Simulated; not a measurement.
Rock-salt RbI was calculated with PBEsol (plane waves, PAW).

Numerical settings: plane-wave cutoff 520 eV, 8×8×8 k mesh, Fermi–Dirac smearing 0.01 eV, scalar-relativistic PAW data made under PBE.

The volume scan:

| V (Å³/atom) | E − E_lowest (meV/atom) | P (GPa) |
|---|---|---|
| 45.595 | 6.81 | 0.800 |
| 46.565 | 2.89 | 0.499 |
| 47.535 | 0.69 | 0.234 |
| 48.505 | 0.00 | -0.001 |
| 49.475 | 0.65 | -0.209 |
| 50.446 | 2.49 | -0.393 |
| 51.416 | 5.37 | -0.555 |

Q: What bulk modulus B0 and pressure derivative B′ does a third-order Birch–Murnaghan fit give?

A: V0 = 48.499 Å³/atom, B0 = 11.1 GPa, B′ = 5.1 (fit to the energies at full precision).

Measured, for comparison: bulk modulus 13.1 GPa (4 K, not corrected to a static lattice; as tabulated in Doll and Stoll (1998), arXiv:cond-mat/9801031); equilibrium volume per atom 47.89 Å³/atom (low temperature, not corrected to a static lattice; as tabulated in Doll and Stoll (1998), arXiv:cond-mat/9801031). Computed less measured: bulk modulus -15 %, equilibrium volume per atom +1.3 %.

Spin–orbit coupling is not included.

Cost on a shared machine: about 40 core-seconds (a rough figure).

The program is a code for electronic structure.
